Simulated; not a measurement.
**Zn3N2: computed property card**

Zn$_{3}$N$_{2}$:
```
Zn3N2
1.0
   -4.78788     4.78788     4.78788
    4.78788    -4.78788     4.78788
    4.78788     4.78788    -4.78788
Zn N
24 16
Direct
  0.27724   0.02624   0.04844
  0.72276   0.97376   0.95156
  0.47779   0.22880   0.45156
  0.52221   0.77120   0.54844
  0.22276   0.27120   0.74899
  0.77724   0.72880   0.25101
  0.02221   0.47376   0.75101
  0.97779   0.52624   0.24899
  0.04844   0.27724   0.02624
  0.95156   0.72276   0.97376
  0.45156   0.47779   0.22880
  0.54844   0.52221   0.77120
  0.74899   0.22276   0.27120
  0.25101   0.77724   0.72880
  0.75101   0.02221   0.47376
  0.24899   0.97779   0.52624
  0.02624   0.04844   0.27724
  0.97376   0.95156   0.72276
  0.22880   0.45156   0.47779
  0.77120   0.54844   0.52221
  0.27120   0.74899   0.22276
  0.72880   0.25101   0.77724
  0.47376   0.75101   0.02221
  0.52624   0.24899   0.97779
  0.73044   0.48044   0.25000
  0.26956   0.51956   0.75000
  0.76956   0.01956   0.75000
  0.23044   0.98044   0.25000
  0.25000   0.73044   0.48044
  0.75000   0.26956   0.51956
  0.75000   0.76956   0.01956
  0.25000   0.23044   0.98044
  0.48044   0.25000   0.73044
  0.51956   0.75000   0.26956
  0.01956   0.75000   0.76956
  0.98044   0.25000   0.23044
  0.50000   0.00000   0.00000
  0.50000   0.50000   0.50000
  0.00000   0.00000   0.50000
  0.00000   0.50000   0.00000
```

Space group Ia-3 (No. 206), anti-bixbyite; conventional cell a = 9.5758 Å, b = 9.5758 Å, c = 9.5758 Å, α = 90.00°, β = 90.00°, γ = 90.00°.

Method: plane-wave PAW LDA. The cell and atoms are relaxed at this level. Other levels are named where they apply.

### Cell and energy

| Quantity | Result |
|---|---|
| Volume per atom | 10.98 Å³ |
| Density | 6.78 g/cm³ |
| Formation energy from the elements (no fitted shifts) | -0.073 eV/atom |

### Electronic structure

| Item | Value |
|---|---|
| Electronic character | no gap, with almost no states at the Fermi level (zero-gap or semimetallic) |
| Density of states at the Fermi level | 0.00 states/eV per atom (mean over ±0.08 eV) |

### Mechanics

| Item | Value |
|---|---|
| Elastic constants (relaxed ions, GPa) | C11 = 235, C12 = 130, C44 = 78.3 |
| Mechanical stability | stable (all eigenvalues of C positive) |
| Hill bulk and shear moduli | 165 and 66.7 GPa |
| Young's modulus | 176 GPa |
| Poisson's ratio | 0.32 |
| Debye temperature from the elastic constants | 471 K |

Measured values beside these (the calculation is for a static lattice, so differences also hold thermal and zero-point effects unless the basis says static lattice):

```tsv
quantity	measured	LDA	basis and source
ΔH_f (eV/atom)	-0.05	-0.07	room temperature; 298 K; as given in Rico Friedrich, Stefano Curtarolo, The Journal of Chemical Physics (2024), arXiv:2310.18187
```

Symmetry was held in the LDA relaxation. As this level gives no gap, shear constants depend on the k-mesh and smearing (Fermi–Dirac, 0.1 eV here). The references are the lowest solids computed at this level, not always the standard phases (solids in place of the gases).

Potentials: the later of the program's two PAW sets.
